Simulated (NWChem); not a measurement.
**C2H5N (N-methylmethanimine): PBE/def2-SVP**

We compute the charge distribution of C2H5N (N-methylmethanimine). 

Program for the calculation: NWChem 7.3.0.

2 further runs of the same task are left out: 1 that didn't finish, 1 set aside as unsound or not needed.

### Step 1. Starting point

C2H5N has 8 atoms, charge 0, and is taken as a singlet. SMILES: `C=NC`. The shape is that of a PBE0-D4/def2-TZVP optimisation.

Bond lengths: C1–N2 1.257 Å, N2–C3 1.439 Å, C1–H4 1.100 Å, C1–H5 1.090 Å, C3–H6 1.100 Å, C3–H7 1.093 Å, C3–H8 1.093 Å. Angles: C1–N2–C3 117.9°, N2–C1–H4 123.2°, N2–C1–H5 119.4°, N2–C3–H6 113.7°, N2–C3–H7 109.0°, N2–C3–H8 109.1°, H4–C1–H5 117.3°, H6–C3–H7 109.1°, H6–C3–H8 109.1°, H7–C3–H8 106.7°.

### Step 2. The charge distribution at PBE/def2-SVP

calc.nw reads:

```
start calc
title "C2H5N PBE"
memory total 2200 mb

geometry noautosym nocenter noautoz
C    -0.710300    0.748600   -0.789300
N     0.446000    0.313400   -0.558400
C     0.623700   -0.564000    0.568100
H    -1.585200    0.492200   -0.173900
H    -0.872600    1.413800   -1.636900
H    -0.302900   -0.759200    1.127700
H     1.036200   -1.514100    0.218000
H     1.365100   -0.130600    1.244700
end

basis spherical bse
* library def2-SVP
end

dft
xc xpbe96 cpbe96
mult 1
grid fine
convergence energy 1e-08
maxiter 100
mulliken
noprint "final vectors analysis"
end

property
dipole
quadrupole
mulliken
end

task dft property
```

The run is started by

```bash
$ nwchem calc.nw > calc.out
```

What values should one expect? Wanted: total energy; dipole moment.

Computed results:

Level: PBE/def2-SVP.

| quantity | value |
| --- | --- |
| total energy | -133.66050 Eh |
| dipole moment | 1.28 D |

In words: Mulliken charges run from -0.19 on N2 to +0.06 on C3; they depend strongly on the basis. Experiment gives 1.53 D for the dipole moment (NIST CCCBDB), so the computed value is 0.25 D (16 %) too low.

**Sources of the measured values.**

From NIST CCCBDB, for the gas: dipole moment 1.53 D.

The NWChem run behind this (8 atoms in its input) took 13 s of wall time on one thread of Intel Xeon Platinum 8259CL (Skylake/Cascade Lake). The host was shared with other jobs, which can slow a run.
